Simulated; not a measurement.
# SiHO (doublet): PBE, BLYP, r2SCAN, B97M-V, PBE0, B3LYP, wB97M-V, B2PLYP over vertical spin and charge gaps, def2-QZVPP

How well do these functionals follow the top wave-function level for SiHO (doublet) over vertical spin and charge gaps?

Computed with an electronic-structure code, Gaussian basis. Level: def2-QZVPP, all electrons in the functionals, frozen cores in the correlation of double hybrids and RPA.

Plan: PBE, BLYP, r2SCAN, B97M-V, PBE0, B3LYP, wB97M-V, B2PLYP, at charge 0, doublet; charge 0, quartet; charge 1, singlet; charge 1, triplet.

2 further runs of the same task are left out: 2 set aside as unsound or not needed.

## Step 1: The geometry

The geometry is a PBE0/def2-TZVP stationary point (not a proven minimum).

3 atoms, charge 0, spin multiplicity 2.

Atoms are counted from 1 here; the program's logs count them from 0.

Bond lengths: Si1–O2 1.650 Å, O2–H3 0.962 Å. Angles: Si1–O2–H3 118.7°.

No dispersion term is added; B97M-V, wB97M-V hold VV10 nonlocal correlation. B3LYP takes the VWN-RPA correlation.

The geometry shown and the zero of energy belong to the point charge 0, doublet. The yardstick, UCCSD(T), and other wave-function levels (R restricted, U unrestricted, valence and pair active spaces) come from earlier runs.

## Step 2: PBE, charge 0, doublet

File in.yaml:

```yaml
crystal:
  periodic: [false, false, false]
  atoms:
    - {symbol: Si, position_ang: [0.000000, 0.030957, 0.632254]}
    - {symbol: O, position_ang: [0.000000, -0.098798, -1.012863]}
    - {symbol: H, position_ang: [0.000000, 0.705682, -1.539731]}
basis:
  gaussian: {orbitals: "def2-QZVPP.json"}
magnetization: {spin_polarized: true, initial_magnetization: 1}
hamiltonian: {xc: {name: PBE}}
output: {orbitals: {seedname: orbitals}}
```

On the command line:

```
> dft run in.yaml --threads 2 --pin off --events-out ev --progress --plain --max-ram 24576MiB --backend cuda --devices 0, --max-vram 18GiB
```

What it wrote, shortened:

```text
Functional definition: PBE
  name "PBE"
  cite "Perdew, Burke & Ernzerhof, Phys. Rev. Lett. 77, 3865 (1996) doi:10.1103/PhysRevLett.77.3865"
  parent pbe
[...]
597 factors; their error is unknown
[...]
mean field -9935.32962899 eV, -365.1166294570 hartree, gradient 1.9e-5 eV, S^2 0.755862; 4 other end points of the search recorded, 0 dependent functions left out
reference -9935.32966371 eV, -365.1166307328 hartree; 12, 11 occupied and 145, 146 virtual orbitals, 597 factors
Total energy: -9935.32966371 eV, -365.1166307328 hartree
```

Run time: 14 s. Hardware: 1 × H100 (card shared with other runs) with 2 threads of AMD EPYC 7R13, shared host; peak host memory 0.78 GiB.

From the report: ⟨S²⟩ of the determinant 0.756 (pure doublet: 0.75).

## Step 3: PBE, charge 0, quartet

Edit in.yaml of step 2 so:

```diff
@@ -8,3 +8,3 @@
   gaussian: {orbitals: "def2-QZVPP.json"}
-magnetization: {spin_polarized: true, initial_magnetization: 1}
+magnetization: {spin_polarized: true, initial_magnetization: 3}
 hamiltonian: {xc: {name: PBE}}
```

Launched as before.

What it wrote, shortened:

```text
Functional definition: PBE
  name "PBE"
  cite "Perdew, Burke & Ernzerhof, Phys. Rev. Lett. 77, 3865 (1996) doi:10.1103/PhysRevLett.77.3865"
  parent pbe
[...]
597 factors; their error is unknown
[...]
mean field -9931.87545879 eV, -364.9896910435 hartree, gradient 3.1e-5 eV, S^2 3.751302; 0 other end points of the search recorded, 0 dependent functions left out
reference -9931.87549611 eV, -364.9896924150 hartree; 13, 10 occupied and 144, 147 virtual orbitals, 597 factors
Total energy: -9931.87549611 eV, -364.9896924150 hartree
```

Wall time 9 s (1 × H100 (card shared with other runs) with 2 threads of AMD EPYC 7R13, shared host); peak host memory 0.77 GiB.

From the report: ⟨S²⟩ of the determinant 3.751 (pure quartet: 3.75).

From charge 0, doublet: +3.454 eV.

## Step 4: PBE, charge 1, singlet

Edit in.yaml of step 3 so:

```diff
@@ -8,3 +8,3 @@
   gaussian: {orbitals: "def2-QZVPP.json"}
-magnetization: {spin_polarized: true, initial_magnetization: 3}
+total_charge: 1
 hamiltonian: {xc: {name: PBE}}
```

Same command.

What it wrote, shortened:

```text
Functional definition: PBE
  name "PBE"
  cite "Perdew, Burke & Ernzerhof, Phys. Rev. Lett. 77, 3865 (1996) doi:10.1103/PhysRevLett.77.3865"
  parent pbe
[...]
597 factors; their error is unknown
[...]
mean field -9928.26755067 eV, -364.8571028656 hartree, gradient 6.4e-5 eV, S^2 0.000000; 0 other end points of the search recorded, 0 dependent functions left out
reference -9928.26758129 eV, -364.8571039911 hartree; 11, 11 occupied and 146, 146 virtual orbitals, 597 factors
Total energy: -9928.26758129 eV, -364.8571039911 hartree
```

Run time: 9 s. Hardware: 1 × H100 (card shared with other runs) with 2 threads of AMD EPYC 7R13, shared host; peak host memory 0.76 GiB.

From charge 0, doublet: +7.062 eV.

## Step 5: PBE, charge 1, triplet

Edit in.yaml of step 4 so:

```diff
@@ -9,2 +9,3 @@
 total_charge: 1
+magnetization: {spin_polarized: true, initial_magnetization: 2}
 hamiltonian: {xc: {name: PBE}}
```

Launched as before.

What it wrote, shortened:

```text
Functional definition: PBE
  name "PBE"
  cite "Perdew, Burke & Ernzerhof, Phys. Rev. Lett. 77, 3865 (1996) doi:10.1103/PhysRevLett.77.3865"
  parent pbe
[...]
597 factors; their error is unknown
[...]
mean field -9924.40258511 eV, -364.7150680013 hartree, gradient 2.0e-5 eV, S^2 2.003871; 10 other end points of the search recorded, 0 dependent functions left out
reference -9924.40262379 eV, -364.7150694224 hartree; 12, 10 occupied and 145, 147 virtual orbitals, 597 factors
Total energy: -9924.40262379 eV, -364.7150694224 hartree
```

Wall time 13 s (1 × H100 (card shared with other runs) with 2 threads of AMD EPYC 7R13, shared host); peak host memory 0.78 GiB.

From the report: ⟨S²⟩ of the determinant 2.004 (pure triplet: 2.00).

From charge 0, doublet: +10.927 eV.

## Step 6: BLYP, charge 0, doublet

Edit in.yaml of step 5 so:

```diff
@@ -8,5 +8,3 @@
   gaussian: {orbitals: "def2-QZVPP.json"}
-total_charge: 1
-magnetization: {spin_polarized: true, initial_magnetization: 2}
-hamiltonian: {xc: {name: PBE}}
-output: {orbitals: {seedname: orbitals}}
+magnetization: {spin_polarized: true, initial_magnetization: 1}
+hamiltonian: {xc: {name: BLYP}}
```

Same command.

What it wrote, shortened:

```text
Functional definition: BLYP
  name "BLYP"
  cite "Becke, Phys. Rev. A 38, 3098 (1988) doi:10.1103/PhysRevA.38.3098"
  cite "Lee, Yang & Parr, Phys. Rev. B 37, 785 (1988) doi:10.1103/PhysRevB.37.785"
[...]
597 factors; their error is unknown
[...]
mean field -9941.43655334 eV, -365.3410547875 hartree, gradient 1.1e-5 eV, S^2 0.754281; 4 other end points of the search recorded, 0 dependent functions left out
reference -9941.43679878 eV, -365.3410638073 hartree; 12, 11 occupied and 145, 146 virtual orbitals, 597 factors
Total energy: -9941.43679878 eV, -365.3410638073 hartree
```

It took 15 s on 1 × H100 (card shared with other runs) with 2 threads of AMD EPYC 7R13, shared host; peak host memory 0.77 GiB.

From the report: ⟨S²⟩ of the determinant 0.754 (pure doublet: 0.75).

## Step 7: BLYP, charge 0, quartet

Edit in.yaml of step 6 so:

```diff
@@ -8,3 +8,3 @@
   gaussian: {orbitals: "def2-QZVPP.json"}
-magnetization: {spin_polarized: true, initial_magnetization: 1}
+magnetization: {spin_polarized: true, initial_magnetization: 3}
 hamiltonian: {xc: {name: BLYP}}
```

The command is unchanged.

What it wrote, shortened:

```text
Functional definition: BLYP
  name "BLYP"
  cite "Becke, Phys. Rev. A 38, 3098 (1988) doi:10.1103/PhysRevA.38.3098"
  cite "Lee, Yang & Parr, Phys. Rev. B 37, 785 (1988) doi:10.1103/PhysRevB.37.785"
[...]
597 factors; their error is unknown
[...]
mean field -9937.67625443 eV, -365.2028663514 hartree, gradient 1.4e-5 eV, S^2 3.751592; 0 other end points of the search recorded, 0 dependent functions left out
reference -9937.67650245 eV, -365.2028754659 hartree; 13, 10 occupied and 144, 147 virtual orbitals, 597 factors
Total energy: -9937.67650245 eV, -365.2028754659 hartree
```

Wall time 11 s (1 × H100 (card shared with other runs) with 2 threads of AMD EPYC 7R13, shared host); peak host memory 0.77 GiB.

From the report: ⟨S²⟩ of the determinant 3.752 (pure quartet: 3.75).

From charge 0, doublet: +3.760 eV.

## Step 8: BLYP, charge 1, singlet

Edit in.yaml of step 7 so:

```diff
@@ -8,3 +8,3 @@
   gaussian: {orbitals: "def2-QZVPP.json"}
-magnetization: {spin_polarized: true, initial_magnetization: 3}
+total_charge: 1
 hamiltonian: {xc: {name: BLYP}}
```

Same command.

What it wrote, shortened:

```text
Functional definition: BLYP
  name "BLYP"
  cite "Becke, Phys. Rev. A 38, 3098 (1988) doi:10.1103/PhysRevA.38.3098"
  cite "Lee, Yang & Parr, Phys. Rev. B 37, 785 (1988) doi:10.1103/PhysRevB.37.785"
[...]
597 factors; their error is unknown
[...]
mean field -9934.55976755 eV, -365.0883375711 hartree, gradient 7.3e-5 eV, S^2 0.000000; 0 other end points of the search recorded, 0 dependent functions left out
reference -9934.56000906 eV, -365.0883464465 hartree; 11, 11 occupied and 146, 146 virtual orbitals, 597 factors
Total energy: -9934.56000906 eV, -365.0883464465 hartree
```

It took 11 s on 1 × H100 (card shared with other runs) with 2 threads of AMD EPYC 7R13, shared host; peak host memory 0.76 GiB.

From charge 0, doublet: +6.877 eV.

## Step 9: BLYP, charge 1, triplet

Edit in.yaml of step 8 so:

```diff
@@ -9,2 +9,3 @@
 total_charge: 1
+magnetization: {spin_polarized: true, initial_magnetization: 2}
 hamiltonian: {xc: {name: BLYP}}
```

Same command.

What it wrote, shortened:

```text
Functional definition: BLYP
  name "BLYP"
  cite "Becke, Phys. Rev. A 38, 3098 (1988) doi:10.1103/PhysRevA.38.3098"
  cite "Lee, Yang & Parr, Phys. Rev. B 37, 785 (1988) doi:10.1103/PhysRevB.37.785"
[...]
597 factors; their error is unknown
[...]
mean field -9930.51142273 eV, -364.9395636429 hartree, gradient 8.2e-6 eV, S^2 2.002747; 10 other end points of the search recorded, 0 dependent functions left out
reference -9930.51167399 eV, -364.9395728766 hartree; 12, 10 occupied and 145, 147 virtual orbitals, 597 factors
Total energy: -9930.51167399 eV, -364.9395728766 hartree
```

It took 14 s on 1 × H100 (card shared with other runs) with 2 threads of AMD EPYC 7R13, shared host; peak host memory 0.77 GiB.

From the report: ⟨S²⟩ of the determinant 2.003 (pure triplet: 2.00).

From charge 0, doublet: +10.925 eV.

## Step 10: r2SCAN, charge 0, doublet

Edit in.yaml of step 9 so:

```diff
@@ -8,4 +8,3 @@
   gaussian: {orbitals: "def2-QZVPP.json"}
-total_charge: 1
-magnetization: {spin_polarized: true, initial_magnetization: 2}
-hamiltonian: {xc: {name: BLYP}}
+magnetization: {spin_polarized: true, initial_magnetization: 1}
+hamiltonian: {xc: {name: r2SCAN}}
```

The command is unchanged.

What it wrote, shortened:

```text
Functional definition: r2SCAN
  name "r2SCAN"
  cite "Furness, Kaplan, Ning, Perdew & Sun, J. Phys. Chem. Lett. 11, 8208 (2020) doi:10.1021/acs.jpclett.0c02405"
  cite "Furness, Kaplan, Ning, Perdew & Sun, J. Phys. Chem. Lett. 11, 9248 (2020) doi:10.1021/acs.jpclett.0c03077"
  parent r2scan
[...]
597 factors; their error is unknown
[...]
mean field -9939.61964476 eV, -365.2742846288 hartree, gradient 1.1e-5 eV, S^2 0.762449; 4 other end points of the search recorded, 0 dependent functions left out
reference -9939.61965921 eV, -365.2742851597 hartree; 12, 11 occupied and 145, 146 virtual orbitals, 597 factors
Total energy: -9939.61965921 eV, -365.2742851597 hartree
```

Run time: 12 s. Hardware: 1 × H100 (card shared with other runs) with 2 threads of AMD EPYC 7R13, shared host; peak host memory 0.79 GiB.

From the report: ⟨S²⟩ of the determinant 0.762 (pure doublet: 0.75).

## Step 11: r2SCAN, charge 0, quartet

Edit in.yaml of step 10 so:

```diff
@@ -8,3 +8,3 @@
   gaussian: {orbitals: "def2-QZVPP.json"}
-magnetization: {spin_polarized: true, initial_magnetization: 1}
+magnetization: {spin_polarized: true, initial_magnetization: 3}
 hamiltonian: {xc: {name: r2SCAN}}
```

The command is unchanged.

What it wrote, shortened:

```text
Functional definition: r2SCAN
  name "r2SCAN"
  cite "Furness, Kaplan, Ning, Perdew & Sun, J. Phys. Chem. Lett. 11, 8208 (2020) doi:10.1021/acs.jpclett.0c02405"
  cite "Furness, Kaplan, Ning, Perdew & Sun, J. Phys. Chem. Lett. 11, 9248 (2020) doi:10.1021/acs.jpclett.0c03077"
  parent r2scan
[...]
597 factors; their error is unknown
[...]
mean field -9936.49509702 eV, -365.1594596172 hartree, gradient 1.7e-5 eV, S^2 3.753043; 0 other end points of the search recorded, 0 dependent functions left out
reference -9936.49511252 eV, -365.1594601868 hartree; 13, 10 occupied and 144, 147 virtual orbitals, 597 factors
Total energy: -9936.49511252 eV, -365.1594601868 hartree
```

Run time: 16 s. Hardware: 1 × H100 (card shared with other runs) with 2 threads of AMD EPYC 7R13, shared host; peak host memory 0.78 GiB.

From the report: ⟨S²⟩ of the determinant 3.753 (pure quartet: 3.75).

From charge 0, doublet: +3.125 eV.

## Step 12: r2SCAN, charge 1, singlet

Edit in.yaml of step 11 so:

```diff
@@ -8,3 +8,3 @@
   gaussian: {orbitals: "def2-QZVPP.json"}
-magnetization: {spin_polarized: true, initial_magnetization: 3}
+total_charge: 1
 hamiltonian: {xc: {name: r2SCAN}}
```

Same command.

What it wrote, shortened:

```text
Functional definition: r2SCAN
  name "r2SCAN"
  cite "Furness, Kaplan, Ning, Perdew & Sun, J. Phys. Chem. Lett. 11, 8208 (2020) doi:10.1021/acs.jpclett.0c02405"
  cite "Furness, Kaplan, Ning, Perdew & Sun, J. Phys. Chem. Lett. 11, 9248 (2020) doi:10.1021/acs.jpclett.0c03077"
  parent r2scan
[...]
597 factors; their error is unknown
[...]
mean field -9932.43428735 eV, -365.0102276142 hartree, gradient 7.1e-5 eV, S^2 0.000000; 0 other end points of the search recorded, 0 dependent functions left out
reference -9932.43429636 eV, -365.0102279453 hartree; 11, 11 occupied and 146, 146 virtual orbitals, 597 factors
Total energy: -9932.43429636 eV, -365.0102279453 hartree
```

Wall time 8 s (1 × H100 (card shared with other runs) with 2 threads of AMD EPYC 7R13, shared host); peak host memory 0.76 GiB.

From charge 0, doublet: +7.185 eV.

## Step 13: r2SCAN, charge 1, triplet

Edit in.yaml of step 12 so:

```diff
@@ -9,2 +9,3 @@
 total_charge: 1
+magnetization: {spin_polarized: true, initial_magnetization: 2}
 hamiltonian: {xc: {name: r2SCAN}}
```

Launched as before.

What it wrote, shortened:

```text
Functional definition: r2SCAN
  name "r2SCAN"
  cite "Furness, Kaplan, Ning, Perdew & Sun, J. Phys. Chem. Lett. 11, 8208 (2020) doi:10.1021/acs.jpclett.0c02405"
  cite "Furness, Kaplan, Ning, Perdew & Sun, J. Phys. Chem. Lett. 11, 9248 (2020) doi:10.1021/acs.jpclett.0c03077"
  parent r2scan
[...]
597 factors; their error is unknown
[...]
mean field -9928.80293702 eV, -364.8767779511 hartree, gradient 7.6e-6 eV, S^2 2.006219; 4 other end points of the search recorded, 0 dependent functions left out
reference -9928.80295100 eV, -364.8767784648 hartree; 12, 10 occupied and 145, 147 virtual orbitals, 597 factors
Total energy: -9928.80295100 eV, -364.8767784648 hartree
```

Run time: 16 s. Hardware: 1 × H100 (card shared with other runs) with 2 threads of AMD EPYC 7R13, shared host; peak host memory 0.79 GiB.

From the report: ⟨S²⟩ of the determinant 2.006 (pure triplet: 2.00).

From charge 0, doublet: +10.817 eV.

## Step 14: B97M-V, charge 0, doublet

Edit in.yaml of step 13 so:

```diff
@@ -8,4 +8,3 @@
   gaussian: {orbitals: "def2-QZVPP.json"}
-total_charge: 1
-magnetization: {spin_polarized: true, initial_magnetization: 2}
-hamiltonian: {xc: {name: r2SCAN}}
+magnetization: {spin_polarized: true, initial_magnetization: 1}
+hamiltonian: {xc: {name: B97M-V}}
```

Same command.

What it wrote, shortened:

```text
Functional definition: B97M-V
  name "B97M-V"
  cite "Mardirossian & Head-Gordon, J. Chem. Phys. 142, 074111 (2015) doi:10.1063/1.4907719"
  cite "Becke, J. Chem. Phys. 107, 8554 (1997) doi:10.1063/1.475007"
  cite "Vydrov & Van Voorhis, J. Chem. Phys. 133, 244103 (2010) doi:10.1063/1.3521275"
  # Of w^i u^j: cxij and so on, Table III.
[...]
  gx(w, u) = cx00 + cx01*u + cx02*u^2 + (cx10 + cx11*u)*w
[...]
  gos(w, u) = cos00 + cos01*u + cos03*u^3 + cos10*w + cos32*w^3*u^2
[...]
      + integral(e_c_pw_mod_opposite_spin*gos(b97_w_opposite, b97_u_opposite)) + vv10(b, c)
597 factors; their error is unknown
[...]
mean field -9938.60556554 eV, -365.2370179049 hartree, gradient 2.0e-5 eV, S^2 0.755382; 4 other end points of the search recorded, 0 dependent functions left out
reference -9938.60561723 eV, -365.2370198043 hartree; 12, 11 occupied and 145, 146 virtual orbitals, 597 factors
Total energy: -9938.60561723 eV, -365.2370198043 hartree
```

It took 17 s on 1 × H100 (card shared with other runs) with 2 threads of AMD EPYC 7R13, shared host; peak host memory 0.83 GiB.

From the report: ⟨S²⟩ of the determinant 0.755 (pure doublet: 0.75).

(Part 1 of 3 ends here.)
